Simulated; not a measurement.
**C2HSi (doublet): one geometry, many settings at a displaced geometry (v1)**

What do other methods and options give for C2HSi (doublet) at this geometry, and how long do they take?

Method: the settings change from run to run; program: unnamed code, Gaussian basis.

17 further runs of the same task are left out: 6 that didn't finish, 11 set aside as unsound or not needed. Runs told in other sessions of the task aren't counted.

### 1 What is computed

The geometry is a PBE0/def2-TZVP stationary point (not a proven minimum) with its atoms shifted at random (size 0.040 Å).

4 atoms, charge 0, spin multiplicity 2.

Atoms are counted from 1 here; the program's logs count them from 0.

Bond lengths: C1–Si2 1.816 Å, Si2–C3 1.689 Å, C3–H4 1.078 Å. Angles: C1–Si2–C3 150.5°, Si2–C3–H4 157.0°.

Coordinates:

```xyz
4
C2HSi
C    -0.0216   -0.2780    1.7743
Si   -0.0144    0.2102    0.0255
C     0.0770   -0.1907   -1.6130
H    -0.2575   -0.2722   -2.6342
```

### 2 CCSD(T)/cc-pVDZ

in.yaml

```yaml
crystal:
  periodic: [false, false, false]
  atoms:
    - {symbol: C, position_ang: [-0.021616, -0.277970, 1.774307]}
    - {symbol: Si, position_ang: [-0.014445, 0.210213, 0.025541]}
    - {symbol: C, position_ang: [0.077001, -0.190741, -1.612966]}
    - {symbol: H, position_ang: [-0.257461, -0.272224, -2.634226]}
basis:
  gaussian: {orbitals: cc-pVDZ}
magnetization: {spin_polarized: false, initial_magnetization: 1}
hamiltonian: {xc: {name: r2SCAN}}
correlation: {method: ccsd_t, electrons: outside_noble_gas, diis_vectors: 4}
scf: {lower_state_search: off}
```

Command:

```sh
> dft run in.yaml --threads 1 --pin off --events-out ev --progress --plain --max-ram 2393MiB
```

Output, cut to the lines that bear on the results:

```text
Functional definition: r2SCAN
  name "r2SCAN"
  cite "Furness, Kaplan, Ning, Perdew & Sun, J. Phys. Chem. Lett. 11, 8208 (2020) doi:10.1021/acs.jpclett.0c02405"
  cite "Furness, Kaplan, Ning, Perdew & Sun, J. Phys. Chem. Lett. 11, 9248 (2020) doi:10.1021/acs.jpclett.0c03077"
  parent r2scan
[...]
495 factors; integrals over basis functions are off by at most 7.5e-4 eV
[...]
mean field -9956.72813039 eV, -365.9030098791 hartree, gradient 3.6e-6 eV, S^2 0.750000; 0 other end points of the search recorded, 0 dependent functions left out
7 core orbitals not correlated: weight in the atoms' cores, before any rotation towards them, 1.000 or more for the frozen orbitals, at most 0.000 for the correlated occupied ones
reference -9928.54138467 eV, -364.8671660796 hartree; 7, 6 occupied and 37, 38 virtual orbitals, 495 factors
second order -11.25944838 eV of doubles, -0.74110172 eV of singles
cycle   1  -9.71176443 eV  change     1.2e0 eV  update   2.2e-1
[...]
cycle  48  -10.88338505 eV  change    2.0e-6 eV  update   1.2e-5
perturbative correction -0.99914548 eV, -0.0367179192 hartree
WARN: these amplitudes may be one of several solutions (largest doubles amplitude 0.18, level shift 1.83 eV)
Total energy: -9940.42391520 eV, -365.3038410222 hartree
Checks for a lower state left out: stability, starts, cluster_reference, orbital_swaps, neighbouring_geometries, increment
```

It took 6 s on 1 thread of Arm Neoverse V1, shared host.

From the report: correlation -11.8825 eV; T1 0.034; largest double amplitude 0.18. The orbitals are Kohn-Sham ones, so correlation energy and T1 don't compare with those on Hartree-Fock orbitals. The report flags that the cluster equations may have other roots.

### 3 BCCD(T) on UHF/cc-pVDZ

in.yaml

```yaml
crystal:
  periodic: [false, false, false]
  atoms:
    - {symbol: C, position_ang: [-0.021616, -0.277970, 1.774307]}
    - {symbol: Si, position_ang: [-0.014445, 0.210213, 0.025541]}
    - {symbol: C, position_ang: [0.077001, -0.190741, -1.612966]}
    - {symbol: H, position_ang: [-0.257461, -0.272224, -2.634226]}
basis:
  gaussian: {orbitals: cc-pVDZ}
magnetization: {spin_polarized: true, initial_magnetization: 1}
hamiltonian: {pseudopotentials: {relativity: scalar}}
correlation: {method: bccd_t, electrons: valence}
```

Launched as before.

Output, cut to the lines that bear on the results:

```text
Functional definition: HF
  name "HF"
  cite "Fock, Z. Phys. 61, 126 (1930) doi:10.1007/BF01340294"
  parent pbe
[...]
495 factors; integrals over basis functions are off by at most 7.5e-4 eV
[...]
mean field -9947.09318318 eV, -365.5489320998 hartree, gradient 2.1e-6 eV, S^2 2.434237; 11 other end points of the search recorded, 0 dependent functions left out
determinant -9947.09318318 eV, -365.5489320998 hartree, with singles and doubles -9955.18149450 eV, -365.8461720584 hartree
determinant -9946.61150957 eV, -365.5312309211 hartree, with singles and doubles -9954.96573915 eV, -365.8382431955 hartree
determinant -9946.58928236 eV, -365.5304140865 hartree, with singles and doubles -9955.08027848 eV, -365.8424524385 hartree
determinant -9946.55470632 eV, -365.5291434402 hartree, with singles and doubles -9955.25318199 eV, -365.8488065250 hartree
[...]
determinant -9946.58928236 eV, -365.5304140865 hartree, with singles and doubles -9955.20313301 eV, -365.8469672592 hartree
determinant -9946.55470632 eV, -365.5291434402 hartree, with singles and doubles -9955.30512740 eV, -365.8507154837 hartree
[...]
7 core orbitals not correlated: weight in the atoms' cores, before any rotation towards them, 1.000 or more for the frozen orbitals, at most 0.000 for the correlated occupied ones
reference -9946.55470632 eV, -365.5291434402 hartree; 7, 6 occupied and 37, 38 virtual orbitals, 495 factors
second order -6.95818288 eV of doubles, -0.00000000 eV of singles
cycle   1  -8.60416616 eV  change    1.5e-1 eV  update   7.3e-2
[...]
cycle  35  -8.62508411 eV  change    3.9e-6 eV  update   1.2e-5
perturbative correction -0.74359455 eV, -0.0273265955 hartree
WARN: the results are in doubt because among natural orbitals full CI differs from the method by -0.150 eV
Total energy: -9955.92338497 eV, -365.8734360304 hartree
Relativity: scalar
In doubt: among natural orbitals full CI differs from the method by -0.150 eV
```

Wall time 27 s (1 thread of Arm Neoverse V1, shared host).

From the report: ⟨S²⟩ of the determinant 2.010 (pure doublet: 0.75); correlation -9.3687 eV; largest double amplitude 0.12. The determinant of BCCD(T) (⟨S²⟩ 2.01) is far from a pure spin state, so its energy mixes those of several spin states; that is harmless only where they are near-degenerate. The program marks this result as in doubt; its last lines say why.

### 4 BCCD(T) on UHF/cc-pVDZ

Edit in.yaml of step 3 so:

```diff
@@ -10,3 +10,4 @@
 magnetization: {spin_polarized: true, initial_magnetization: 1}
-hamiltonian: {pseudopotentials: {relativity: scalar}}
-correlation: {method: bccd_t, electrons: valence}
+correlation: {method: bccd_t, electrons: outside_noble_gas}
+accuracy: high
+output: {forces: true}
```

Launched as before.

Output, cut to the lines that bear on the results:

```text
Functional definition: HF
  name "HF"
  cite "Fock, Z. Phys. 61, 126 (1930) doi:10.1007/BF01340294"
  parent pbe
[...]
1052 factors; integrals over basis functions are off by at most 3.5e-9 eV
[...]
mean field -9931.56111612 eV, -364.9781391635 hartree, gradient 3.8e-8 eV, S^2 2.436228; 11 other end points of the search recorded, 0 dependent functions left out
determinant -9931.56111612 eV, -364.9781391635 hartree, with singles and doubles -9939.64354673 eV, -365.2751630098 hartree
determinant -9931.07997296 eV, -364.9604574785 hartree, with singles and doubles -9939.42087758 eV, -365.2669800695 hartree
determinant -9931.05457057 eV, -364.9595239578 hartree, with singles and doubles -9939.54087982 eV, -365.2713900706 hartree
determinant -9931.01960968 eV, -364.9582391688 hartree, with singles and doubles -9939.71377263 eV, -365.2777437642 hartree
[...]
reference -9931.01960968 eV, -364.9582391689 hartree; 7, 6 occupied and 37, 38 virtual orbitals, 1052 factors
second order -6.95631859 eV of doubles, -0.00000000 eV of singles
cycle   1  -8.60070888 eV  change    1.5e-1 eV  update   7.2e-2
[...]
cycle  79  -8.62097315 eV  change   6.8e-10 eV  update  4.8e-10
perturbative correction -0.74337184 eV, -0.0273184112 hartree
WARN: the results are in doubt because among natural orbitals full CI differs from the method by -0.149 eV
[...]
Total energy: -9940.38395467 eV, -365.3023724998 hartree
Atom 0 at    -0.021616    -0.277970     1.774307 Å, force     0.054910    -0.259875     0.498398 eV/Å
Atom 1 at    -0.014445     0.210213     0.025541 Å, force    -0.081321     0.411021    -0.628092 eV/Å
Atom 2 at     0.077001    -0.190741    -1.612966 Å, force     0.176422    -0.190656     0.720688 eV/Å
Atom 3 at    -0.257461    -0.272224    -2.634226 Å, force    -0.150011     0.039509    -0.590994 eV/Å
Dipole moment:    -0.049787     0.131806    -0.388439 e Å
In doubt: among natural orbitals full CI differs from the method by -0.149 eV
```

Wall time 82 s (1 thread of Arm Neoverse V1, shared host); peak memory 0.41 GiB.

From the report: ⟨S²⟩ of the determinant 2.009 (pure doublet: 0.75); correlation -9.3643 eV; largest double amplitude 0.12. The determinant of BCCD(T) (⟨S²⟩ 2.01) is far from a pure spin state, so its energy mixes those of several spin states; that is harmless only where they are near-degenerate. Mind the lines of doubt at the end of the log.

### 5 All runs side by side

 † marks a result that the program doubts.

```csv
level,correlated,functions,energy (eV),time
CCSD(T)/cc-pVDZ (on r2SCAN orbitals) †,outside noble gas,51,-9940.4239,6 s
BCCD(T) on UHF/cc-pVDZ (relativity set) †,valence,51,-9955.9234,27 s
BCCD(T) on UHF/cc-pVDZ †,outside noble gas,51,-9940.3840,82 s
```

### 6 Results

| quantity | value |
| --- | --- |
| runs | 3 |
| quickest | CCSD(T)/cc-pVDZ (on r2SCAN orbitals) †, 6 s |
| slowest | BCCD(T) on UHF/cc-pVDZ †, 82 s |

**Reading.** Total energies in different bases, with other cores or another treatment of relativity can't be set against each other. BCCD(T) on UHF/cc-pVDZ † took 14 times as long as CCSD(T)/cc-pVDZ (on r2SCAN orbitals) †; the jobs differ in more than the method.
